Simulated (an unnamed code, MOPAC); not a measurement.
## Trigonal Te, equilibrium volume per atom

Reference value: 33.30 Å³/atom (measured, copied from a table, unchecked, extrapolated to 0 K and zero-point effects removed; as tabulated in Lejaeghere et al. (2013), arXiv:1204.2733).

What do PM7 semi-empirical Hartree-Fock (MOPAC), PBE, PBE-D4, r²SCAN, HSE06 give, and how far is each from the reference?


```csv
level (code),value (Å³/atom),error (%)
PM7 semi-empirical Hartree-Fock (MOPAC),30.80,-7.5
PBE (unnamed code),35.12,+5.5
PBE-D4 (unnamed code),32.01,-3.9
r²SCAN (unnamed code),36.43,+9.4
HSE06 (unnamed code),36.55,+9.8
```

Leaving aside PM7 semi-empirical Hartree-Fock (MOPAC) (doubt noted below): Once the reference is moved by up to 2.0 % (a margin picked here for doubts on the reference and the settings) and values within 0.3 % count as equal, the nearest can be PBE-D4 (-3.9 %) or PBE (+5.5 %). Among them HSE06 (+9.8 %) misses by most.

PM7 semi-empirical Hartree-Fock (MOPAC): the cell has another shape than the first-principles one, perhaps another minimum in the same group. PM7 semi-empirical Hartree-Fock (MOPAC): the method was fitted mainly to molecules. PM7 semi-empirical Hartree-Fock (MOPAC): the run uses a supercell at the zone centre in place of a k mesh. PBE, r²SCAN, HSE06: the cell comes from a level without a dispersion term, which matters for the spacing of layers, chains or molecules. r²SCAN: for a layered or molecular solid the relaxed cell lies over 5 % above the published volume, where the minimum can be shallow. Cutoffs and k meshes differ between the levels. The unnamed code's density-functional and Hartree–Fock values are scalar-relativistic unless marked +SOC, with PAW data made under PBE.

Differences are worked out from the printed values.

The unnamed code is a quantum-chemistry and plane-wave program.
